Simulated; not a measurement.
**B₂F (doublet): PBE, BLYP, r2SCAN, B97M-V, PBE0, B3LYP, wB97M-V over vertical spin and charge gaps, def2-QZVPP**

Aim: run B₂F (doublet) with these functionals over vertical spin and charge gaps, and hold them against the top wave-function level at the same points.

The runs use an electronic-structure code, Gaussian basis; def2-QZVPP, all electrons in the functionals.

To be run: PBE, BLYP, r2SCAN, B97M-V, PBE0, B3LYP, wB97M-V, at charge 0, doublet; charge 0, quartet; charge 1, singlet; charge 1, triplet.

2 further runs of the same task are left out: 2 set aside as unsound or not needed.

### Step 1. The geometry

The geometry is a PBE0/def2-TZVP stationary point (not a proven minimum).

3 atoms, charge 0, spin multiplicity 2.

Atoms are counted from 1 here; the program's logs count them from 0.

Bond lengths: B1–B2 1.561 Å, B2–F3 1.282 Å. Angles: B1–B2–F3 164.1°.

Geometry (Å):

```xyz
3
B2F
B     0.0000   -0.0753    1.4546
B     0.0000    0.1301   -0.0932
F     0.0000   -0.0548   -1.3614
```

No dispersion term is added; B97M-V, wB97M-V hold VV10 nonlocal correlation. B3LYP takes the VWN-RPA correlation.

The geometry shown and the zero of energy belong to the point charge 0, doublet. The yardstick, UCCSD(T), and other wave-function levels (R restricted, U unrestricted, valence and pair active spaces) come from earlier runs.

### Step 2. PBE, charge 0, doublet

in.yaml

```yaml
crystal:
  periodic: [false, false, false]
  atoms:
    - {symbol: B, position_ang: [0.000000, -0.075298, 1.454571]}
    - {symbol: B, position_ang: [0.000000, 0.130064, -0.093193]}
    - {symbol: F, position_ang: [0.000000, -0.054766, -1.361378]}
basis:
  gaussian: {orbitals: "def2-QZVPP.json"}
magnetization: {spin_polarized: true, initial_magnetization: 1}
hamiltonian: {xc: {name: PBE}}
output: {orbitals: {seedname: orbitals}}
```

Command:

```bash
dft run in.yaml --threads 1 --pin off --events-out ev --progress --plain --max-ram 2393MiB
```

The program printed, cut to the lines that bear on the results:

```text
Functional definition: PBE
  name "PBE"
  cite "Perdew, Burke & Ernzerhof, Phys. Rev. Lett. 77, 3865 (1996) doi:10.1103/PhysRevLett.77.3865"
  parent pbe
[...]
573 factors; their error is unknown
[...]
mean field -4062.02006015 eV, -149.2764838743 hartree, gradient 4.3e-6 eV, S^2 1.631089; 14 other end points of the search recorded, 0 dependent functions left out
reference -4062.02010015 eV, -149.2764853446 hartree; 10, 9 occupied and 161, 162 virtual orbitals, 573 factors
Total energy: -4062.02010015 eV, -149.2764853446 hartree
```

Run time: 20 s. Hardware: 1 thread of INTEL XEON PLATINUM 8581C at 2.10GHz, shared host; peak memory 0.33 GiB.

From the report: ⟨S²⟩ of the determinant 1.631 (pure doublet: 0.75). The determinant is far from a pure spin state, so its energy mixes those of several spin states (harmless only where they are near-degenerate, as at dissociation).

### Step 3. PBE, charge 0, quartet

in.yaml, as its differences from that of step 2:

```diff
@@ -8,3 +8,3 @@
   gaussian: {orbitals: "def2-QZVPP.json"}
-magnetization: {spin_polarized: true, initial_magnetization: 1}
+magnetization: {spin_polarized: true, initial_magnetization: 3}
 hamiltonian: {xc: {name: PBE}}
```

Launched as before.

The program printed, cut to the lines that bear on the results:

```text
Functional definition: PBE
  name "PBE"
  cite "Perdew, Burke & Ernzerhof, Phys. Rev. Lett. 77, 3865 (1996) doi:10.1103/PhysRevLett.77.3865"
  parent pbe
[...]
573 factors; their error is unknown
[...]
mean field -4062.48132794 eV, -149.2934351530 hartree, gradient 3.1e-5 eV, S^2 3.751966; 0 other end points of the search recorded, 0 dependent functions left out
reference -4062.48137183 eV, -149.2934367660 hartree; 11, 8 occupied and 160, 163 virtual orbitals, 573 factors
Total energy: -4062.48137183 eV, -149.2934367660 hartree
```

Run time: 1.7 s. Hardware: 1 thread of INTEL XEON PLATINUM 8581C at 2.10GHz, shared host.

From the report: ⟨S²⟩ of the determinant 3.752 (pure quartet: 3.75).

From charge 0, doublet: -10.6 kcal/mol.

### Step 4. PBE, charge 1, singlet

in.yaml, as its differences from that of step 3:

```diff
@@ -8,3 +8,4 @@
   gaussian: {orbitals: "def2-QZVPP.json"}
-magnetization: {spin_polarized: true, initial_magnetization: 3}
+total_charge: 1
+magnetization: {spin_polarized: true, initial_magnetization: 0}
 hamiltonian: {xc: {name: PBE}}
```

The command is unchanged.

The program printed, cut to the lines that bear on the results:

```text
Functional definition: PBE
  name "PBE"
  cite "Perdew, Burke & Ernzerhof, Phys. Rev. Lett. 77, 3865 (1996) doi:10.1103/PhysRevLett.77.3865"
  parent pbe
[...]
573 factors; their error is unknown
[...]
mean field -4052.87908149 eV, -148.9405591047 hartree, gradient 9.5e-6 eV, S^2 0.930557; 12 other end points of the search recorded, 0 dependent functions left out
reference -4052.87911777 eV, -148.9405604379 hartree; 9, 9 occupied and 162, 162 virtual orbitals, 573 factors
Total energy: -4052.87911777 eV, -148.9405604379 hartree
```

It took 20 s on 1 thread of INTEL XEON PLATINUM 8581C at 2.10GHz, shared host; peak memory 0.33 GiB.

From the report: ⟨S²⟩ of the determinant 0.931 (pure singlet: 0.00). The determinant is far from a pure spin state, so its energy mixes those of several spin states (harmless only where they are near-degenerate, as at dissociation).

From charge 0, doublet: +210.8 kcal/mol.

### Step 5. PBE, charge 1, triplet

in.yaml, as its differences from that of step 4:

```diff
@@ -9,3 +9,3 @@
 total_charge: 1
-magnetization: {spin_polarized: true, initial_magnetization: 0}
+magnetization: {spin_polarized: true, initial_magnetization: 2}
 hamiltonian: {xc: {name: PBE}}
```

Launched as before.

The program printed, cut to the lines that bear on the results:

```text
Functional definition: PBE
  name "PBE"
  cite "Perdew, Burke & Ernzerhof, Phys. Rev. Lett. 77, 3865 (1996) doi:10.1103/PhysRevLett.77.3865"
  parent pbe
[...]
573 factors; their error is unknown
[...]
mean field -4053.20722324 eV, -148.9526180915 hartree, gradient 5.8e-6 eV, S^2 2.002267; 5 other end points of the search recorded, 0 dependent functions left out
reference -4053.20726255 eV, -148.9526195361 hartree; 10, 8 occupied and 161, 163 virtual orbitals, 573 factors
Total energy: -4053.20726255 eV, -148.9526195361 hartree
```

Run time: 9 s. Hardware: 1 thread of INTEL XEON PLATINUM 8581C at 2.10GHz, shared host; peak memory 0.29 GiB.

From the report: ⟨S²⟩ of the determinant 2.002 (pure triplet: 2.00).

From charge 0, doublet: +203.2 kcal/mol.

### Step 6. BLYP, charge 0, doublet

in.yaml, as its differences from that of step 5:

```diff
@@ -8,5 +8,3 @@
   gaussian: {orbitals: "def2-QZVPP.json"}
-total_charge: 1
-magnetization: {spin_polarized: true, initial_magnetization: 2}
-hamiltonian: {xc: {name: PBE}}
-output: {orbitals: {seedname: orbitals}}
+magnetization: {spin_polarized: true, initial_magnetization: 1}
+hamiltonian: {xc: {name: BLYP}}
```

Launched as before.

The program printed, cut to the lines that bear on the results:

```text
Functional definition: BLYP
  name "BLYP"
  cite "Becke, Phys. Rev. A 38, 3098 (1988) doi:10.1103/PhysRevA.38.3098"
  cite "Lee, Yang & Parr, Phys. Rev. B 37, 785 (1988) doi:10.1103/PhysRevB.37.785"
[...]
573 factors; their error is unknown
[...]
mean field -4066.22803915 eV, -149.4311242505 hartree, gradient 9.2e-7 eV, S^2 1.589345; 14 other end points of the search recorded, 0 dependent functions left out
reference -4066.22830232 eV, -149.4311339216 hartree; 10, 9 occupied and 161, 162 virtual orbitals, 573 factors
Total energy: -4066.22830232 eV, -149.4311339216 hartree
```

It took 22 s on 1 thread of INTEL XEON PLATINUM 8581C at 2.10GHz, shared host; peak memory 0.33 GiB.

From the report: ⟨S²⟩ of the determinant 1.589 (pure doublet: 0.75). The determinant is far from a pure spin state, so its energy mixes those of several spin states (harmless only where they are near-degenerate, as at dissociation).

### Step 7. BLYP, charge 0, quartet

in.yaml, as its differences from that of step 6:

```diff
@@ -8,3 +8,3 @@
   gaussian: {orbitals: "def2-QZVPP.json"}
-magnetization: {spin_polarized: true, initial_magnetization: 1}
+magnetization: {spin_polarized: true, initial_magnetization: 3}
 hamiltonian: {xc: {name: BLYP}}
```

Same command.

The program printed, cut to the lines that bear on the results:

```text
Functional definition: BLYP
  name "BLYP"
  cite "Becke, Phys. Rev. A 38, 3098 (1988) doi:10.1103/PhysRevA.38.3098"
  cite "Lee, Yang & Parr, Phys. Rev. B 37, 785 (1988) doi:10.1103/PhysRevB.37.785"
[...]
573 factors; their error is unknown
[...]
mean field -4066.49800220 eV, -149.4410452097 hartree, gradient 3.1e-5 eV, S^2 3.751503; 0 other end points of the search recorded, 0 dependent functions left out
reference -4066.49827132 eV, -149.4410550996 hartree; 11, 8 occupied and 160, 163 virtual orbitals, 573 factors
Total energy: -4066.49827132 eV, -149.4410550996 hartree
```

Wall time 2 s (1 thread of INTEL XEON PLATINUM 8581C at 2.10GHz, shared host).

From the report: ⟨S²⟩ of the determinant 3.752 (pure quartet: 3.75).

From charge 0, doublet: -6.2 kcal/mol.

### Step 8. BLYP, charge 1, singlet

in.yaml, as its differences from that of step 7:

```diff
@@ -8,3 +8,4 @@
   gaussian: {orbitals: "def2-QZVPP.json"}
-magnetization: {spin_polarized: true, initial_magnetization: 3}
+total_charge: 1
+magnetization: {spin_polarized: true, initial_magnetization: 0}
 hamiltonian: {xc: {name: BLYP}}
```

The command is unchanged.

The program printed, cut to the lines that bear on the results:

```text
Functional definition: BLYP
  name "BLYP"
  cite "Becke, Phys. Rev. A 38, 3098 (1988) doi:10.1103/PhysRevA.38.3098"
  cite "Lee, Yang & Parr, Phys. Rev. B 37, 785 (1988) doi:10.1103/PhysRevB.37.785"
[...]
573 factors; their error is unknown
[...]
mean field -4057.30720813 eV, -149.1032897570 hartree, gradient 5.7e-6 eV, S^2 0.915773; 12 other end points of the search recorded, 0 dependent functions left out
reference -4057.30747074 eV, -149.1032994078 hartree; 9, 9 occupied and 162, 162 virtual orbitals, 573 factors
Total energy: -4057.30747074 eV, -149.1032994078 hartree
```

It took 24 s on 1 thread of INTEL XEON PLATINUM 8581C at 2.10GHz, shared host; peak memory 0.32 GiB.

From the report: ⟨S²⟩ of the determinant 0.916 (pure singlet: 0.00). The determinant is far from a pure spin state, so its energy mixes those of several spin states (harmless only where they are near-degenerate, as at dissociation).

From charge 0, doublet: +205.7 kcal/mol.

### Step 9. BLYP, charge 1, triplet

in.yaml, as its differences from that of step 8:

```diff
@@ -9,3 +9,3 @@
 total_charge: 1
-magnetization: {spin_polarized: true, initial_magnetization: 0}
+magnetization: {spin_polarized: true, initial_magnetization: 2}
 hamiltonian: {xc: {name: BLYP}}
```

Launched as before.

The program printed, cut to the lines that bear on the results:

```text
Functional definition: BLYP
  name "BLYP"
  cite "Becke, Phys. Rev. A 38, 3098 (1988) doi:10.1103/PhysRevA.38.3098"
  cite "Lee, Yang & Parr, Phys. Rev. B 37, 785 (1988) doi:10.1103/PhysRevB.37.785"
[...]
573 factors; their error is unknown
[...]
mean field -4057.52993114 eV, -149.1114746767 hartree, gradient 8.4e-6 eV, S^2 2.001697; 5 other end points of the search recorded, 0 dependent functions left out
reference -4057.53019732 eV, -149.1114844587 hartree; 10, 8 occupied and 161, 163 virtual orbitals, 573 factors
Total energy: -4057.53019732 eV, -149.1114844587 hartree
```

It took 11 s on 1 thread of INTEL XEON PLATINUM 8581C at 2.10GHz, shared host; peak memory 0.29 GiB.

From the report: ⟨S²⟩ of the determinant 2.002 (pure triplet: 2.00).

From charge 0, doublet: +200.6 kcal/mol.

### Step 10. r2SCAN, charge 0, doublet

in.yaml, as its differences from that of step 9:

```diff
@@ -8,4 +8,3 @@
   gaussian: {orbitals: "def2-QZVPP.json"}
-total_charge: 1
-magnetization: {spin_polarized: true, initial_magnetization: 2}
-hamiltonian: {xc: {name: BLYP}}
+magnetization: {spin_polarized: true, initial_magnetization: 1}
+hamiltonian: {xc: {name: r2SCAN}}
```

Launched as before.

The program printed, cut to the lines that bear on the results:

```text
Functional definition: r2SCAN
  name "r2SCAN"
  cite "Furness, Kaplan, Ning, Perdew & Sun, J. Phys. Chem. Lett. 11, 8208 (2020) doi:10.1021/acs.jpclett.0c02405"
  cite "Furness, Kaplan, Ning, Perdew & Sun, J. Phys. Chem. Lett. 11, 9248 (2020) doi:10.1021/acs.jpclett.0c03077"
  parent r2scan
[...]
573 factors; their error is unknown
[...]
mean field -4064.94788394 eV, -149.3840794142 hartree, gradient 9.2e-6 eV, S^2 1.680175; 13 other end points of the search recorded, 0 dependent functions left out
reference -4064.94790090 eV, -149.3840800375 hartree; 10, 9 occupied and 161, 162 virtual orbitals, 573 factors
Total energy: -4064.94790090 eV, -149.3840800375 hartree
```

It took 35 s on 1 thread of INTEL XEON PLATINUM 8581C at 2.10GHz, shared host; peak memory 0.36 GiB.

From the report: ⟨S²⟩ of the determinant 1.680 (pure doublet: 0.75). The determinant is far from a pure spin state, so its energy mixes those of several spin states (harmless only where they are near-degenerate, as at dissociation).

### Step 11. r2SCAN, charge 0, quartet

in.yaml, as its differences from that of step 10:

```diff
@@ -8,3 +8,3 @@
   gaussian: {orbitals: "def2-QZVPP.json"}
-magnetization: {spin_polarized: true, initial_magnetization: 1}
+magnetization: {spin_polarized: true, initial_magnetization: 3}
 hamiltonian: {xc: {name: r2SCAN}}
```

The command is unchanged.

The program printed, cut to the lines that bear on the results:

```text
Functional definition: r2SCAN
  name "r2SCAN"
  cite "Furness, Kaplan, Ning, Perdew & Sun, J. Phys. Chem. Lett. 11, 8208 (2020) doi:10.1021/acs.jpclett.0c02405"
  cite "Furness, Kaplan, Ning, Perdew & Sun, J. Phys. Chem. Lett. 11, 9248 (2020) doi:10.1021/acs.jpclett.0c03077"
  parent r2scan
[...]
573 factors; their error is unknown
[...]
mean field -4065.42089228 eV, -149.4014621500 hartree, gradient 6.6e-5 eV, S^2 3.753422; 0 other end points of the search recorded, 0 dependent functions left out
reference -4065.42090988 eV, -149.4014627969 hartree; 11, 8 occupied and 160, 163 virtual orbitals, 573 factors
Total energy: -4065.42090988 eV, -149.4014627969 hartree
```

Run time: 2.6 s. Hardware: 1 thread of INTEL XEON PLATINUM 8581C at 2.10GHz, shared host; peak memory 0.27 GiB.

From the report: ⟨S²⟩ of the determinant 3.753 (pure quartet: 3.75).

From charge 0, doublet: -10.9 kcal/mol.

### Step 12. r2SCAN, charge 1, singlet

in.yaml, as its differences from that of step 11:

```diff
@@ -8,3 +8,4 @@
   gaussian: {orbitals: "def2-QZVPP.json"}
-magnetization: {spin_polarized: true, initial_magnetization: 3}
+total_charge: 1
+magnetization: {spin_polarized: true, initial_magnetization: 0}
 hamiltonian: {xc: {name: r2SCAN}}
```

Same command.

The program printed, cut to the lines that bear on the results:

```text
Functional definition: r2SCAN
  name "r2SCAN"
  cite "Furness, Kaplan, Ning, Perdew & Sun, J. Phys. Chem. Lett. 11, 8208 (2020) doi:10.1021/acs.jpclett.0c02405"
  cite "Furness, Kaplan, Ning, Perdew & Sun, J. Phys. Chem. Lett. 11, 9248 (2020) doi:10.1021/acs.jpclett.0c03077"
  parent r2scan
[...]
573 factors; their error is unknown
[...]
mean field -4055.68636643 eV, -149.0437249232 hartree, gradient 4.5e-6 eV, S^2 0.957273; 9 other end points of the search recorded, 0 dependent functions left out
reference -4055.68637843 eV, -149.0437253643 hartree; 9, 9 occupied and 162, 162 virtual orbitals, 573 factors
Total energy: -4055.68637843 eV, -149.0437253643 hartree
```

Run time: 28 s. Hardware: 1 thread of INTEL XEON PLATINUM 8581C at 2.10GHz, shared host; peak memory 0.35 GiB.

From the report: ⟨S²⟩ of the determinant 0.957 (pure singlet: 0.00). The determinant is far from a pure spin state, so its energy mixes those of several spin states (harmless only where they are near-degenerate, as at dissociation).

From charge 0, doublet: +213.6 kcal/mol.

(Continued in part 2 of 3.)

Hardware for the timed runs behind this: one thread of Intel Xeon Platinum 8581C. The machines were shared with other jobs. The program was a development build.
